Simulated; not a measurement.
We consider 2H WSe2, described by RPBE (PAW).

Settings: plane-wave cutoff 520 eV, 12×12×4 k mesh (along the axes of the cell as run), Fermi–Dirac smearing 0.01 eV, no spin polarisation, scalar-relativistic PAW data made under PBE.

Cell (relaxed at this level):

```
WSe2
1.0
    1.67380    -2.89910     0.00000
    1.67380     2.89910     0.00000
    0.00000     0.00000    17.49886
W Se
2 4
Cartesian
  1.67380   0.96637   4.37471
  1.67380  -0.96637  13.12414
  1.67380   0.96637  14.80344
  1.67380  -0.96637   6.05401
  1.67380  -0.96637   2.69542
  1.67380   0.96637  11.44485
```

### Question
Give the computed band gap and direct gap at Γ.

### Answer

* **band gap**: 1.47 eV
* **direct gap at Γ**: 3.00 eV

Measured, for comparison: band gap 1.2 eV (room temperature, not corrected to a static lattice, bulk 2H; as tabulated in Bastos et al. (2019), arXiv:1903.08112).

Note: RPBE has no dispersion term and leaves the layers much too far apart (c = 17.5 Å). The computed gap, direct at K, is therefore close to that of separate layers, and its difference from the measured bulk gap doesn't test RPBE at the real layer spacing.

Spin–orbit coupling is not included.

The computed numbers hold no vibrational or temperature effects.

Computing time: about 17 core-minutes (a rough figure).
